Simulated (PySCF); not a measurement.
# BLYP/cc-pVDZ run of SCl2O2 (sulfuryl chloride)

What is the vertical ionisation energy of SCl2O2 (sulfuryl chloride) at BLYP/cc-pVDZ? 

Program for the calculation: PySCF 2.14.0.

2 further runs of the same task are left out: 1 that didn't finish, 1 set aside as unsound or not needed.

**Measured values to compare with.**

NIST CCCBDB quotes, for the gas: dipole moment 1.81 D.

The results are compared with them further down.

**1. The molecule**

SCl2O2: 5 atoms, total charge 0, spin state singlet. As SMILES, `O=S(=O)(Cl)Cl`. The shape is that of a PBE0-D4/def2-TZVP optimisation.

Bond lengths: O1–S2 1.415 Å, S2–O3 1.416 Å, S2–Cl4 2.013 Å, S2–Cl5 2.013 Å. Angles: O1–S2–O3 123.0°, O1–S2–Cl4 107.8°, O1–S2–Cl5 107.8°, O3–S2–Cl4 107.8°, O3–S2–Cl5 107.8°, Cl4–S2–Cl5 100.5°.

**2. A single-point energy at BLYP/cc-pVDZ**

Contents of run.py:

```python
from pyscf import gto, dft

mol = gto.M(
    atom='''
O      1.636692     0.567485    -2.355733
S     -0.129446     0.239617    -0.373788
O     -2.611035     1.235314    -0.455424
Cl    -0.396087    -3.486923     0.339962
Cl     1.499876     1.444507     2.845172
''',
    basis='cc-pvdz',
    charge=0,
    max_memory=1860,
    unit='bohr',
    verbose=3,
)

mf = dft.RKS(mol)
mf.xc = 'blyp'
mf.grids.level = 5
mf.conv_tol = 1e-10
mf.kernel()
if not mf.converged:
    mf = mf.newton().run(mf.mo_coeff, mf.mo_occ)

e_tot = mf.e_tot
print('E = %.10f Eh' % e_tot)
```

Launch:

```sh
$ OMP_NUM_THREADS=1 python run.py
```

The program printed:

```text
converged SCF energy = -1468.93814826222
E = -1468.9381482622 Eh
```

Wall time 20 s (1 thread of Arm Neoverse V1, shared host); peak memory 0.43 GiB.

**3. The doublet cation**

Contents of job.py:

```python
from pyscf import gto, dft

molecule = gto.M(
    atom=[
    ('O', (0.866100, 0.300300, -1.246600)),
    ('S', (-0.068500, 0.126800, -0.197800)),
    ('O', (-1.381700, 0.653700, -0.241000)),
    ('Cl', (-0.209600, -1.845200, 0.179900)),
    ('Cl', (0.793700, 0.764400, 1.505600)),
],
    spin=1,
    verbose=3,
    basis='cc-pvdz',
    max_memory=1860,
    charge=1,
)

mf = dft.UKS(molecule)
mf.xc = 'blyp'
mf.grids.level = 5
mf.conv_tol = 1e-10
mf.kernel()
if not mf.converged:
    mf = mf.newton().run(mf.mo_coeff, mf.mo_occ)

e_final = mf.e_tot
print('E(%s) = %.9f' % ('BLYP', e_final))
```

Launch:

```sh
$ OMP_NUM_THREADS=1 python job.py
```

The program printed:

```text
WARN: HOMO -0.354272767034648 >= LUMO -0.353801188647408

WARN: HOMO -0.530673238313185 >= LUMO -0.530456254687464

SCF not converged.
SCF energy = -1468.52981876722 after 50 cycles  <S^2> = 0.75286261  2S+1 = 2.0028606
converged SCF energy = -1468.52981879144  <S^2> = 0.75286261  2S+1 = 2.0028606
E(BLYP) = -1468.529818791
```

Run time: 81 s. Hardware: 1 thread of Arm Neoverse V1, shared host; peak memory 0.6 GiB.

**4. What came out**

Level: BLYP/cc-pVDZ.

| quantity | value |
| --- | --- |
| singlet SCl2O2: total energy | -1468.93815 Eh |
| singlet SCl2O2: dipole moment | 1.23 D |
| singlet SCl2O2: HOMO energy | -7.81 eV |
| singlet SCl2O2: LUMO energy | -3.56 eV |
| singlet SCl2O2: HOMO–LUMO gap | 4.25 eV |
| doublet cation: total energy | -1468.52982 Eh |
| doublet cation: HOMO energy (highest over α and β) | -14.43 eV |
| doublet cation: LUMO energy (lowest over α and β) | -14.39 eV |
| doublet cation: ⟨S²⟩ | 0.753 |
| vertical ionisation energy (to the doublet cation) | 11.111 eV |

What this shows: The vertical ionisation energy comes to 11.11 eV (1072 kJ/mol). −ε(HOMO) before ionisation, 7.81 eV, is 3.30 eV below this ionisation energy. Mulliken charges (singlet SCl2O2) run from -0.28 on O3 to +0.68 on S2. At BLYP/cc-pVDZ: Experiment gives 1.81 D for the dipole moment (NIST CCCBDB), so the computed value is 0.58 D (32 %) too low.
